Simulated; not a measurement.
**Si$_{2}$Mo: computed property card**

Si2Mo:
```cif
data_Mo2Si4
_chemical_formula_sum 'Si4 Mo2'
_space_group_name_H-M_alt 'I4/mmm'
_space_group_IT_number 139
_space_group_name_Hall '-I 4 2'
_cell_length_a 3.21710
_cell_length_b 3.21710
_cell_length_c 7.87300
_cell_angle_alpha 90.000
_cell_angle_beta 90.000
_cell_angle_gamma 90.000
loop_
_atom_site_label
_atom_site_type_symbol
_atom_site_symmetry_multiplicity
_atom_site_Wyckoff_symbol
_atom_site_fract_x
_atom_site_fract_y
_atom_site_fract_z
_atom_site_occupancy
Si1 Si 4 e 0.00000 0.00000 0.33511 1
Mo1 Mo 2 a 0.00000 0.00000 0.00000 1
```
(The calculation used a cell of 3 atoms; values per cell refer to that cell.)

Space group I4/mmm (No. 139), MoSi2 or CaC2 type; conventional cell a = b = 3.2171 Å, c = 7.8730 Å, α = β = γ = 90.00°.

Method: plane-wave PAW PBE. The cell and atoms are relaxed at this level. Other levels are named where they apply.

Cell and energy:

- Volume per atom: 13.58 Å³
- Density: 6.20 g/cm³
- Formation energy from the elements (no fitted shifts): -0.49 eV/atom

Electronic structure:

Electronic character: metallic (no gap)
Density of states at the Fermi level: 0.08 states/eV per atom (mean over ±0.08 eV)
Gap with spin–orbit coupling: none (metallic)

Mechanics:

Bulk modulus (Birch–Murnaghan fit): 204 GPa
Pressure derivative B′: 4.5

Measured values beside these (the calculation is for a static lattice, so differences also hold thermal and zero-point effects unless the basis says static lattice):

```tsv
quantity	measured	PBE	basis and source
a (Å)	3.205	3.217	temperature not stated; as given in Orest Pavlosiuk, Przemysław Wojciech Swatek, Jian-Ping Wang et al., Physical review. B. (2022), arXiv:2202.05362
c (Å)	7.845	7.873	temperature not stated; as given in Orest Pavlosiuk, Przemysław Wojciech Swatek, Jian-Ping Wang et al., Physical review. B. (2022), arXiv:2202.05362
ΔH_f (eV/atom)	-0.50	-0.49	room temperature; 298 K; as given in Amanda Wang, Ryan Kingsbury, Matthew McDermott et al., Scientific Reports (2021), doi:10.1038/s41598-021-94550-5
```

The cell was relaxed with PBE under the symmetry of its start. The run is not spin-polarised. The references are the lowest solids computed at this level, not always the standard phases. Spin–orbit coupling is left out wherever it is not named.

Potentials: the earlier of the program's two PAW sets.
